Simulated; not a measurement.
Input:

Ag₂O:
```yaml
crystal:
  lattice:
    - [4.70634, 0.00000, 0.00000]
    - [0.00000, 4.70634, 0.00000]
    - [0.00000, 0.00000, 4.70634]
  atoms:
    - { symbol: Ag, position: [0.75000, 0.75000, 0.75000] }
    - { symbol: Ag, position: [0.75000, 0.25000, 0.25000] }
    - { symbol: Ag, position: [0.25000, 0.25000, 0.75000] }
    - { symbol: Ag, position: [0.25000, 0.75000, 0.25000] }
    - { symbol: O, position: [0.00000, 0.00000, 0.00000] }
    - { symbol: O, position: [0.50000, 0.50000, 0.50000] }
```

This is the PBEsol-relaxed structure.

Task: All from the unnamed program at the PBEsol level (PAW), unless another level is named. Give the highest zone-centre frequency.

Result: 563 cm^-1.

Task: And the bulk modulus (Birch–Murnaghan fit)?

Result: 87.7 GPa.

Task: Give the elastic constants (relaxed ions, GPa).

Result: C11 = 89.1, C12 = 87.0, C44 = -2.1.

Space group Pn-3m. The PBEsol relaxation kept the symmetry of its start. At this level the phase is mechanically unstable. The run is not spin-polarised. The measured gap is 1.20 eV (photoconductivity; temperature not stated; as given in Jiangang He, Cesare Franchini, Journal of Physics Condensed Matter (2017), arXiv:1706.08159), which this level misses. As this level gives no gap, shear constants depend on the k-mesh and smearing (Fermi–Dirac, 0.1 eV here). As this level gives no gap, phonon frequencies hold no LO–TO term and depend on the k-mesh and smearing (Fermi–Dirac, 0.1 eV here).

Potentials: the later of the program's two PAW sets.
